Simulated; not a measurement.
**AlH (triplet): wave-function methods side by side, aug-cc-pVDZ**

Aim: climb from Hartree-Fock through coupled cluster for AlH (triplet) at one geometry and basis, and see what each rung misses.

The runs use an electronic-structure code, Gaussian basis; aug-cc-pVDZ, core rule «outside noble gas», up to 5 orbitals frozen.

Plan: UHF; CCSD(T) on ROHF; CCSD(T) on UHF; BCCD(T) on ROHF; CISD; CCSDT(Q) on ROHF; CCSDT(Q) on UHF; Full CI.

16 further runs of the same task are left out: 3 for a known fault of the program, 4 that didn't finish, 9 set aside as unsound or not needed.

**1. The system**

The geometry is a PBE0/def2-TZVPD stationary point (not a proven minimum) of the parent state, kept for this charge and spin.

2 atoms, charge 0, spin multiplicity 3.

Atoms are counted from 1 here; the program's logs count them from 0.

Bond lengths: Al1–H2 1.706 Å.

In the tables R marks a restricted open-shell determinant and U an unrestricted one; energies count from the table's Hartree-Fock row.

**2. UHF**

Contents of in.yaml:

```yaml
crystal:
  periodic: [false, false, false]
  atoms:
    - {symbol: Al, position_ang: [0.000000, 0.000000, 0.000000]}
    - {symbol: H, position_ang: [0.000000, 0.000000, 1.706067]}
basis:
  gaussian: {orbitals: aug-cc-pVDZ}
magnetization: {spin_polarized: true, initial_magnetization: 2}
hamiltonian: {xc: hf}
output: {orbitals: {seedname: orbitals}}
```

Run with:

```console
$ dft run in.yaml --threads 1 --pin off --events-out ev --progress --plain --max-ram 2393MiB
```

The program printed:

```text
Functional definition: HF
  name "HF"
  cite "Fock, Z. Phys. 61, 126 (1930) doi:10.1007/BF01340294"
  parent pbe
  exchange = exact_x
  correlation = 0
356 factors; integrals over basis functions are off by at most 5.8e-4 eV
mean field evaluation 1: about -6595.5557 eV, gradient 5.0e0 eV
mean field evaluation 2: about -6595.5561 eV, gradient 5.0e0 eV
mean field evaluation 4: about -6596.2338 eV, gradient 9.0e-1 eV
mean field evaluation 8: about -6596.2865 eV, gradient 1.5e-2 eV
mean field evaluation 16: about -6596.2680 eV, gradient 5.3e-1 eV
mean field -6596.28651164 eV, -242.4090581793 hartree, gradient 3.1e-5 eV, S^2 2.013183; 0 other end points of the search recorded, 0 dependent functions left out
reference -6596.28651164 eV, -242.4090581793 hartree; 8, 6 occupied and 28, 30 virtual orbitals, 356 factors
Total energy: -6596.28651164 eV, -242.4090581793 hartree
```

Wall time 0.76 s (1 thread of Intel Xeon at 2.50GHz, shared host).

From the report: ⟨S²⟩ of the determinant 2.013 (pure triplet: 2.00).

**3. CCSD(T) on ROHF**

Contents of in.yaml:

```yaml
crystal:
  periodic: [false, false, false]
  atoms:
    - {symbol: Al, position_ang: [0.000000, 0.000000, 0.000000]}
    - {symbol: H, position_ang: [0.000000, 0.000000, 1.706067]}
basis:
  gaussian: {orbitals: aug-cc-pVDZ}
magnetization: {spin_polarized: false, initial_magnetization: 2}
correlation: {method: ccsd_t, electrons: outside_noble_gas}
output: {forces: true}
```

The command is unchanged.

The program printed:

```text
Functional definition: HF
  name "HF"
  cite "Fock, Z. Phys. 61, 126 (1930) doi:10.1007/BF01340294"
  parent pbe
  exchange = exact_x
  correlation = 0
356 factors; integrals over basis functions are off by at most 5.8e-4 eV
mean field evaluation 1: about -6595.3012 eV, gradient 4.7e0 eV
mean field evaluation 2: about -6595.3014 eV, gradient 4.7e0 eV
mean field evaluation 4: about -6596.1130 eV, gradient 1.4e0 eV
mean field evaluation 8: about -6596.2287 eV, gradient 3.9e-4 eV
mean field evaluation 16: about -6596.2279 eV, gradient 1.4e-1 eV
mean field evaluation 32: about -6596.2315 eV, gradient 1.5e-1 eV
mean field evaluation 64: about -6595.9191 eV, gradient 4.7e0 eV
mean field evaluation 96: about -6591.8641 eV, gradient 1.5e-3 eV
mean field evaluation 128: about -6596.2287 eV, gradient 3.1e-3 eV
mean field evaluation 160: about -6592.6507 eV, gradient 1.3e0 eV
mean field -6596.22866385 eV, -242.4069323123 hartree, gradient 2.7e-6 eV, S^2 2.000000; 6 other end points of the search recorded, 0 dependent functions left out
mean field evaluation 192: about -6596.2446 eV, gradient 1.4e0 eV
determinant -6596.22866385 eV, -242.4069323123 hartree, with singles and doubles -6597.69399279 eV, -242.4607821574 hartree
determinant -6592.96571632 eV, -242.2870212023 hartree, with singles and doubles -6594.60227856 eV, -242.3471637550 hartree
determinant -6592.20718275 eV, -242.2591456076 hartree, with singles and doubles -6594.47006976 eV, -242.3423051712 hartree
5 core orbitals not correlated: weight in the atoms' cores, before any rotation towards them, 1.000 or more for the frozen orbitals, at most 0.000 for the correlated occupied ones
reference -6596.22866385 eV, -242.4069323123 hartree; 3, 1 occupied and 28, 30 virtual orbitals, 356 factors
second order -0.99970095 eV of doubles, -0.02407839 eV of singles
cycle   1  -1.45652113 eV  change   -4.6e-2 eV  update   1.8e-2
cycle   2  -1.46185074 eV  change   -5.3e-3 eV  update   7.3e-3
cycle   3  -1.46666537 eV  change   -4.8e-3 eV  update   2.9e-3
cycle   4  -1.46891237 eV  change   -2.2e-3 eV  update   1.3e-3
cycle   5  -1.46982047 eV  change   -9.1e-4 eV  update   6.2e-4
cycle   6  -1.47011729 eV  change   -3.0e-4 eV  update   2.6e-4
cycle   7  -1.47024078 eV  change   -1.2e-4 eV  update   8.9e-5
cycle   8  -1.47026164 eV  change   -2.1e-5 eV  update   2.7e-5
cycle   9  -1.47026008 eV  change    1.6e-6 eV  update   9.6e-6
cycle  10  -1.47026132 eV  change   -1.2e-6 eV  update   3.7e-6
cycle  11  -1.47026163 eV  change   -3.1e-7 eV  update   1.4e-6
perturbative correction -0.03628480 eV, -0.0013334419 hartree
the calculation of the forces begins
Total energy: -6597.73521029 eV, -242.4622968726 hartree
Atom 0 at     0.000000     0.000000     0.000000 Å, force    -0.000000     0.000000     0.794102 eV/Å
Atom 1 at     0.000000     0.000000     1.706067 Å, force     0.000000    -0.000000    -0.794102 eV/Å
Dipole moment:    -0.000000     0.000000    -0.135316 e Å
```

It took 4 s on 1 thread of Intel Xeon at 2.50GHz, shared host.

From the report: correlation -1.5065 eV; T1 0.045; largest double amplitude 0.05.

**4. CCSD(T) on UHF**

in.yaml, as its differences from that of step 3:

```diff
@@ -7,3 +7,3 @@
   gaussian: {orbitals: aug-cc-pVDZ}
-magnetization: {spin_polarized: false, initial_magnetization: 2}
+magnetization: {spin_polarized: true, initial_magnetization: 2}
 correlation: {method: ccsd_t, electrons: outside_noble_gas}
```

The command is unchanged.

The program printed:

```text
Functional definition: HF
  name "HF"
  cite "Fock, Z. Phys. 61, 126 (1930) doi:10.1007/BF01340294"
  parent pbe
  exchange = exact_x
  correlation = 0
356 factors; integrals over basis functions are off by at most 5.8e-4 eV
mean field evaluation 1: about -6595.5557 eV, gradient 5.0e0 eV
mean field evaluation 2: about -6595.5561 eV, gradient 5.0e0 eV
mean field evaluation 4: about -6596.2338 eV, gradient 9.0e-1 eV
mean field evaluation 8: about -6596.2865 eV, gradient 1.5e-2 eV
mean field evaluation 16: about -6596.2334 eV, gradient 9.0e-1 eV
mean field evaluation 32: about -6596.2877 eV, gradient 2.3e-1 eV
mean field evaluation 64: about -6596.2865 eV, gradient 2.1e-3 eV
mean field evaluation 96: about -6592.8297 eV, gradient 4.9e-2 eV
mean field -6596.28651164 eV, -242.4090581793 hartree, gradient 2.5e-6 eV, S^2 2.013182; 4 other end points of the search recorded, 0 dependent functions left out
determinant -6596.28651164 eV, -242.4090581793 hartree, with singles and doubles -6597.70030597 eV, -242.4610141625 hartree
determinant -6593.09860610 eV, -242.2919048115 hartree, with singles and doubles -6594.59885874 eV, -242.3470380789 hartree
determinant -6592.82960659 eV, -242.2820192617 hartree, with singles and doubles -6594.17368182 eV, -242.3314131154 hartree
5 core orbitals not correlated: weight in the atoms' cores, before any rotation towards them, 1.000 or more for the frozen orbitals, at most 0.000 for the correlated occupied ones
reference -6596.28651164 eV, -242.4090581793 hartree; 3, 1 occupied and 28, 30 virtual orbitals, 356 factors
second order -0.98628843 eV of doubles, -0.00000000 eV of singles
cycle   1  -1.40426876 eV  change   -5.0e-2 eV  update   1.8e-2
cycle   2  -1.40960521 eV  change   -5.3e-3 eV  update   7.3e-3
cycle   3  -1.41435571 eV  change   -4.8e-3 eV  update   2.9e-3
cycle   4  -1.41619894 eV  change   -1.8e-3 eV  update   1.3e-3
cycle   5  -1.41673303 eV  change   -5.3e-4 eV  update   5.8e-4
cycle   6  -1.41686344 eV  change   -1.3e-4 eV  update   2.3e-4
cycle   7  -1.41690289 eV  change   -3.9e-5 eV  update   7.6e-5
cycle   8  -1.41690084 eV  change    2.0e-6 eV  update   2.4e-5
cycle   9  -1.41689686 eV  change    4.0e-6 eV  update   7.7e-6
cycle  10  -1.41689700 eV  change   -1.4e-7 eV  update   2.7e-6
cycle  11  -1.41689730 eV  change   -3.1e-7 eV  update   1.0e-6
perturbative correction -0.03297758 eV, -0.0012119037 hartree
the calculation of the forces begins
Total energy: -6597.73638653 eV, -242.4623400985 hartree
Atom 0 at     0.000000     0.000000     0.000000 Å, force     0.000000    -0.000000     0.789919 eV/Å
Atom 1 at     0.000000     0.000000     1.706067 Å, force     0.000000     0.000000    -0.789919 eV/Å
Dipole moment:    -0.000000    -0.000000    -0.134940 e Å
```

Wall time 4.7 s (1 thread of Intel Xeon at 2.50GHz, shared host).

From the report: ⟨S²⟩ of the determinant 2.013 (pure triplet: 2.00); correlation -1.4499 eV; T1 0.030; largest double amplitude 0.04.

**5. BCCD(T) on ROHF**

Contents of in.yaml:

```yaml
crystal:
  periodic: [false, false, false]
  atoms:
    - {symbol: Al, position_ang: [0.000000, 0.000000, 0.000000]}
    - {symbol: H, position_ang: [0.000000, 0.000000, 1.706067]}
basis:
  gaussian: {orbitals: aug-cc-pVDZ}
magnetization: {spin_polarized: false, initial_magnetization: 2}
correlation: {method: bccd_t, electrons: outside_noble_gas}
```

Same command.

The program printed:

```text
Functional definition: HF
  name "HF"
  cite "Fock, Z. Phys. 61, 126 (1930) doi:10.1007/BF01340294"
  parent pbe
  exchange = exact_x
  correlation = 0
356 factors; integrals over basis functions are off by at most 5.8e-4 eV
mean field evaluation 1: about -6595.3012 eV, gradient 4.7e0 eV
mean field evaluation 2: about -6595.3014 eV, gradient 4.7e0 eV
mean field evaluation 4: about -6596.1130 eV, gradient 1.4e0 eV
mean field evaluation 8: about -6596.2287 eV, gradient 3.9e-4 eV
mean field evaluation 16: about -6596.2279 eV, gradient 1.4e-1 eV
mean field evaluation 32: about -6596.2315 eV, gradient 1.5e-1 eV
mean field evaluation 64: about -6595.9191 eV, gradient 4.7e0 eV
mean field evaluation 96: about -6591.8641 eV, gradient 1.5e-3 eV
mean field evaluation 128: about -6596.2287 eV, gradient 3.1e-3 eV
mean field evaluation 160: about -6592.6507 eV, gradient 1.3e0 eV
mean field -6596.22866385 eV, -242.4069323123 hartree, gradient 2.7e-6 eV, S^2 2.000000; 6 other end points of the search recorded, 0 dependent functions left out
mean field evaluation 192: about -6596.2446 eV, gradient 1.4e0 eV
determinant -6596.22866385 eV, -242.4069323123 hartree, with singles and doubles -6597.69399279 eV, -242.4607821574 hartree
determinant -6592.96571632 eV, -242.2870212023 hartree, with singles and doubles -6594.60227856 eV, -242.3471637550 hartree
determinant -6592.20718275 eV, -242.2591456076 hartree, with singles and doubles -6594.47006976 eV, -242.3423051712 hartree
5 core orbitals not correlated: weight in the atoms' cores, before any rotation towards them, 1.000 or more for the frozen orbitals, at most 0.000 for the correlated occupied ones
reference -6596.22866385 eV, -242.4069323123 hartree; 3, 1 occupied and 28, 30 virtual orbitals, 356 factors
second order -0.99970095 eV of doubles, -0.02407839 eV of singles
cycle   1  -1.46674180 eV  change   -5.6e-2 eV  update   2.0e-2
cycle   2  -1.46794350 eV  change   -1.2e-3 eV  update   9.0e-3
cycle   3  -1.47068083 eV  change   -2.7e-3 eV  update   4.6e-3
cycle   4  -1.47216862 eV  change   -1.5e-3 eV  update   2.3e-3
cycle   5  -1.47225962 eV  change   -9.1e-5 eV  update   9.7e-4
cycle   6  -1.47221128 eV  change    4.8e-5 eV  update   3.6e-4
cycle   7  -1.47226205 eV  change   -5.1e-5 eV  update   1.2e-4
cycle   8  -1.47227510 eV  change   -1.3e-5 eV  update   4.1e-5
cycle   9  -1.47227226 eV  change    2.8e-6 eV  update   1.5e-5
cycle  10  -1.47227297 eV  change   -7.1e-7 eV  update   5.4e-6
cycle  11  -1.47227365 eV  change   -6.7e-7 eV  update   2.0e-6
perturbative correction -0.03493032 eV, -0.0012836656 hartree
Total energy: -6597.73586782 eV, -242.4623210365 hartree
```

It took 4.8 s on 1 thread of Intel Xeon at 2.50GHz, shared host.

From the report: correlation -1.5072 eV; largest double amplitude 0.04.

(Part 1 of 2 ends here.)
